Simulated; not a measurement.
### Question
NaF (rock salt, Fm-3m) is relaxed with PBE (plane waves, PAW). What lattice parameters of the conventional cell result?

### Answer
a = 4.701 Å.

### Question
Is it a metal or does it have a gap at this level?

### Answer
A gap of 6.09 eV, direct.

Measured, for comparison: gap (eV) 11.70 [temperature not stated; as given in David Koller, Peter Blaha, Fabien Tran, Journal of Physics Condensed Matter (2013), arXiv:1304.4470] against 6.09; a (Å) 4.582 [static lattice; 0 K; as given in Daniel Mejia-Rodriguez, S. B. Trickey, Physical review. B. (2018), arXiv:1807.09216] against 4.701. The calculation is for a static lattice.

Symmetry was held in the PBE relaxation.

Potentials: the earlier of the program's two PAW sets.
